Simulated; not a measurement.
SrTiO₃ (cubic perovskite): measured values beside static-lattice DFT from the program (plane waves, PAW), each functional on its own relaxed cell.

Basis and source of the measured values:
- a, V: 0 K or low temperature; 0 K; cubic phase extrapolated to 0 K; as given in D. I. Bilc, R. Orlando, R. Shaltaf et al., Physical Review B (2008), arXiv:0805.0753
- gap: indirect; static lattice; as given in Anna Miglio, Véronique Brousseau-Couture, Emile Godbout et al., npj Computational Materials (2020), arXiv:2011.12765
- ε∞: temperature not stated; as given in Aleksandr Pishtshev, Physica B Condensed Matter (2010), arXiv:1006.0353
- C11, C12, C44: room temperature; 273 K; as given in Carl M Frostenson, Erik Jedvik Granhed, Vivekanand Shukla et al., Electronic Structure (2021), arXiv:2109.07393

```json
[
 {"quantity": "a (Å)", "measured": "3.890", "LDA": "…", "r²SCAN": "3.907"},
 {"quantity": "V (Å³/atom)", "measured": "11.77", "LDA": "…", "r²SCAN": "11.93"},
 {"quantity": "gap (eV)", "measured": "3.59", "LDA": "…", "r²SCAN": "2.26"},
 {"quantity": "ε∞", "measured": "5.20", "LDA": "…", "r²SCAN": "5.64"},
 {"quantity": "C11 (GPa)", "measured": "318", "LDA": "…", "r²SCAN": "353"},
 {"quantity": "C12 (GPa)", "measured": "103", "LDA": "…", "r²SCAN": "108"},
 {"quantity": "C44 (GPa)", "measured": "124", "LDA": "…", "r²SCAN": "122"}
]
```

Problem. Complete the blanks.

Solution. 
- a (Å), LDA: 3.854
- V (Å³/atom), LDA: 11.45
- gap (eV), LDA: 1.85
- ε∞, LDA: 6.30
- C11 (GPa), LDA: 384
- C12 (GPa), LDA: 111
- C44 (GPa), LDA: 119

Errors where the measurement is reduced to the static lattice: gap: LDA -48.4 %, r²SCAN -36.9 %.

Where the basis is not the static lattice, differences also hold thermal and zero-point effects, which the calculations leave out.

Unstable at this level: SrTiO3, cubic perovskite with LDA; SrTiO3, cubic perovskite with r²SCAN. All cells were relaxed under the symmetry of their starts (and spin orders); stability against distortions was not tested throughout. Rows with no word on spin ran without spin polarisation. Spin–orbit coupling is left out wherever it is not named.

Potentials: the later of the program's two PAW sets.

The program is a plane-wave DFT code.
